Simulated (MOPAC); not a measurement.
Input for MOPAC: PM3 on Si2H6 (SMILES [SiH3][SiH3]).

```
PM3 1SCF PRECISE CHARGE=0 THREADS=1
H6Si2

Si    -0.42224677 1    -0.17064279 1     5.23981039 1
Si    -0.39306729 1    -0.16977596 1     2.89615928 1
H     -1.76996695 1    -0.55755153 1     5.71966105 1
H     -0.09492958 1     1.18239471 1     5.74750020 1
H      0.57411721 1    -1.13894779 1     5.75482025 1
H     -0.68295668 1    -1.51223894 1     2.34339411 1
H      0.97424272 1     0.22039609 1     2.43984237 1
H     -1.34854097 1     0.81253999 1     2.33586499 1
```

It printed:

```
*******************************************************************************
 **                                                                           **
 **                              MOPAC v23.2.5                                **
 **                                                                           **
 *******************************************************************************
 ** MOPAC's Digital Object Identifier: https://doi.org/10.5281/zenodo.6511958 **
 **                                                                           **
 ** Please cite the open-source release paper for use of this MOPAC version:  **
 ** J. E. Moussa and J. J. P. Stewart (2026)                                  **
 ** MOPAC: An open-source semiempirical molecular orbital program             **
 ** J. Open Source Softw., 11(119), 8025, https://doi.org/10.21105/joss.08025 **
 *******************************************************************************

                              PM3 CALCULATION RESULTS

 *******************************************************************************
 *  PM3        - The PM3 Hamiltonian to be used
 *
 *
 *
 *                 CHARGE ON SYSTEM = 0
 *
 *
 *
 *  PRECISE    - TIGHTER CRITERIA TO BE USED
 *  1SCF       - DO 1 SCF AND THEN STOP
 *  THREADS=1  - MULTI-THREADING NOT USED
 *  T=         - A TIME OF 172800.0 SECONDS REQUESTED
 *  DUMP=N     - RESTART FILE WRITTEN EVERY 7200.0 SECONDS REQUESTED
 *******************************************************************************
PM3 1SCF PRECISE CHARGE=0 THREADS=1
 H6Si2

   ATOM   CHEMICAL          X               Y               Z
  NUMBER   SYMBOL      (ANGSTROMS)     (ANGSTROMS)     (ANGSTROMS)

     1      Si         -0.42224677  *  -0.17064279  *   5.23981039  *
     2      Si         -0.39306729  *  -0.16977596  *   2.89615928  *
     3       H         -1.76996695  *  -0.55755153  *   5.71966105  *
     4       H         -0.09492958  *   1.18239471  *   5.74750020  *
     5       H          0.57411721  *  -1.13894779  *   5.75482025  *
     6       H         -0.68295668  *  -1.51223894  *   2.34339411  *
     7       H          0.97424272  *   0.22039609  *   2.43984237  *
     8       H         -1.34854097  *   0.81253999  *   2.33586499  *



          CARTESIAN COORDINATES

    NO.       ATOM           X           Y           Z

     1        Si         -0.4222     -0.1706      5.2398
     2        Si         -0.3931     -0.1698      2.8962
     3         H         -1.7700     -0.5576      5.7197
     4         H         -0.0949      1.1824      5.7475
     5         H          0.5741     -1.1389      5.7548
     6         H         -0.6830     -1.5122      2.3434
     7         H          0.9742      0.2204      2.4398
     8         H         -1.3485      0.8125      2.3359

  H: (PM3): J. J. P. STEWART, J. COMP. CHEM. 10, 209 (1989).
 Si: (PM3): J. J. P. STEWART, J. COMP. CHEM. 10, 209 (1989).

           Empirical Formula: H6 Si2  =     8 atoms



      MOLECULAR POINT GROUP   :   C2h


      RHF CALCULATION, NO. OF DOUBLY OCCUPIED LEVELS = 7


 -------------------------------------------------------------------------------
 PM3 1SCF PRECISE CHARGE=0 THREADS=1
 H6Si2



     1SCF WAS SPECIFIED, SO BFGS WAS NOT USED
     SCF FIELD WAS ACHIEVED


                              PM3 CALCULATION
                                                       MOPAC v23.2.5 Linux




          FINAL HEAT OF FORMATION =         18.26235 KCAL/MOL =      76.40968 KJ/MOL


          COSMO AREA              =        117.82 SQUARE ANGSTROMS
          COSMO VOLUME            =        109.62 CUBIC ANGSTROMS

          IONIZATION POTENTIAL    =          9.999974 EV
          HOMO LUMO ENERGIES (EV) =        -10.000 -1.291
          NO. OF FILLED LEVELS    =          7
          MOLECULAR WEIGHT        =         62.2184         POINT GROUP:  C2h

          MOLECULAR DIMENSIONS (Angstroms)

            Atom       Atom       Distance
            H     6    H     4     4.38118
            H     5    H     8     4.03181
            H     7    H     3     3.83804


          SCF CALCULATIONS        =          1





   ATOM   CHEMICAL          X               Y               Z
  NUMBER   SYMBOL      (ANGSTROMS)     (ANGSTROMS)     (ANGSTROMS)

     1      Si         -0.42224677  *  -0.17064279  *   5.23981039  *
     2      Si         -0.39306729  *  -0.16977596  *   2.89615928  *
     3       H         -1.76996695  *  -0.55755153  *   5.71966105  *
     4       H         -0.09492958  *   1.18239471  *   5.74750020  *
     5       H          0.57411721  *  -1.13894779  *   5.75482025  *
     6       H         -0.68295668  *  -1.51223894  *   2.34339411  *
     7       H          0.97424272  *   0.22039609  *   2.43984237  *
     8       H         -1.34854097  *   0.81253999  *   2.33586499  *

                             CARTESIAN COORDINATES

   1   Si       -0.422246770    -0.170642790     5.239810390
   2   Si       -0.393067290    -0.169775960     2.896159280
   3    H       -1.769966950    -0.557551530     5.719661050
   4    H       -0.094929580     1.182394710     5.747500200
   5    H        0.574117210    -1.138947790     5.754820250
   6    H       -0.682956680    -1.512238940     2.343394110
   7    H        0.974242720     0.220396090     2.439842370
   8    H       -1.348540970     0.812539990     2.335864990


           Empirical Formula: H6 Si2  =     8 atoms



      MOLECULAR POINT GROUP   :   C2h


                  EIGENVALUES
 -16.78046 -15.63114 -12.84873 -12.79785 -11.00460 -10.93448  -9.99997  -1.29055
   0.88025   1.52432   1.76092   1.78468   2.38615   2.42612


              NET ATOMIC CHARGES AND DIPOLE CONTRIBUTIONS

  ATOM NO.   TYPE          CHARGE      No. of ELECS.   s-Pop       p-Pop
    1         Si           0.341757        3.6582     0.95703     2.70121
    2         Si           0.333248        3.6668     0.96129     2.70546
    3          H          -0.113181        1.1132     1.11318
    4          H          -0.111159        1.1112     1.11116
    5          H          -0.111160        1.1112     1.11116
    6          H          -0.112497        1.1125     1.11250
    7          H          -0.114502        1.1145     1.11450
    8          H          -0.112507        1.1125     1.11251
 DIPOLE           X         Y         Z       TOTAL
 POINT-CHG.    -0.054    -0.015     0.116     0.129
 HYBRID         0.032     0.009    -0.056     0.065
 SUM           -0.022    -0.006     0.060     0.064


          ATOMIC ORBITAL ELECTRON POPULATIONS

     Atom    s        px        py        pz
    1 Si   0.95703   0.88303   0.88333   0.93485
    2 Si   0.96129   0.88571   0.88255   0.93720
    3  H   1.11318
    4  H   1.11116
    5  H   1.11116
    6  H   1.11250
    7  H   1.11450
    8  H   1.11251

 **********************
 *                    *
 * JOB ENDED NORMALLY *
 *                    *
 **********************




 == MOPAC DONE ==
```

The run finished.

Cost: about 0.020 core-seconds (a rough figure).
